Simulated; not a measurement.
**Re: computed property card**

Re:
```
CELL_PARAMETERS angstrom
      2.77532     0.00000     0.00000
     -1.38766     2.40350     0.00000
      0.00000     0.00000     4.48289
ATOMIC_POSITIONS crystal
  Re 0.33333 0.66667 0.75000
  Re 0.66667 0.33333 0.25000
```

Space group P6_3/mmc (No. 194), hcp (Mg type); conventional cell a = 2.775 Å, b = 2.775 Å, c = 4.483 Å, α = 90.00°, β = 90.00°, γ = 120.00°.

Method: PBE in a plane-wave PAW code. Structure relaxed to zero pressure with the same functional. Other levels are named where they apply.

Cell and energy:

Volume per atom: 14.95 Å³
Density: 20.68 g/cm³

Electronic structure:

Electronic character: metallic (no gap)
Density of states at the Fermi level: 0.78 states/eV per atom (mean over ±0.08 eV)

Mechanics:

- Bulk modulus (Birch–Murnaghan fit): 364 GPa
- Pressure derivative B′: 4.4
- Elastic constants (relaxed ions, GPa): C11 = 601, C12 = 269, C13 = 221, C33 = 657, C44 = 160
- Mechanical stability: stable (all eigenvalues of C positive)
- Hill bulk and shear moduli: 364 and 173 GPa
- Young's modulus: 447 GPa
- Poisson's ratio: 0.30
- Debye temperature from the elastic constants: 390 K

Measured values beside these (the calculation is for a static lattice, so differences also hold thermal and zero-point effects unless the basis says static lattice):

| quantity | measured | PBE | basis and source |
|---|---|---|---|
| V (Å³/atom) | 14.62 | 14.95 | static lattice; 0 K; as given in K. Lejaeghere, V. Van Speybroeck, G. Van Oost et al., Critical reviews in solid state and materials sciences (2013), arXiv:1204.2733 |
| B₀ (GPa) | 369 | 364 | static lattice; 0 K; zero-point energy and finite temperature contributions removed; as given in Vázquez-Parga, Fernández-Martínez, Viñes, J. Chem. Theory Comput. (2023), doi:10.1021/acs.jctc.3c00612 |
| C11 (GPa) | 616 | 601 | temperature not stated; as given in Michael J. Mehl, Dimitrios A. Papaconstantopoulos, Physical review. B, Condensed matter (1996), arXiv:mtrl-th/9602003 |
| C12 (GPa) | 273 | 269 | temperature not stated; as given in Michael J. Mehl, Dimitrios A. Papaconstantopoulos, Physical review. B, Condensed matter (1996), arXiv:mtrl-th/9602003 |
| C13 (GPa) | 206 | 221 | temperature not stated; as given in Michael J. Mehl, Dimitrios A. Papaconstantopoulos, Physical review. B, Condensed matter (1996), arXiv:mtrl-th/9602003 |
| C33 (GPa) | 683 | 657 | temperature not stated; as given in Michael J. Mehl, Dimitrios A. Papaconstantopoulos, Physical review. B, Condensed matter (1996), arXiv:mtrl-th/9602003 |
| C44 (GPa) | 161 | 160 | temperature not stated; as given in Michael J. Mehl, Dimitrios A. Papaconstantopoulos, Physical review. B, Condensed matter (1996), arXiv:mtrl-th/9602003 |

The PBE relaxation kept the symmetry of its start. The run is not spin-polarised. As this level gives no gap, shear constants depend on the k-mesh and smearing (Fermi–Dirac, 0.1 eV here). Axis ratios of metals converge slowly with the k-mesh, so a and c are less sure than the volume. Scalar-relativistic: spin–orbit coupling is off unless named, which matters more the heavier the elements.

Potentials: the later of the program's two PAW sets.
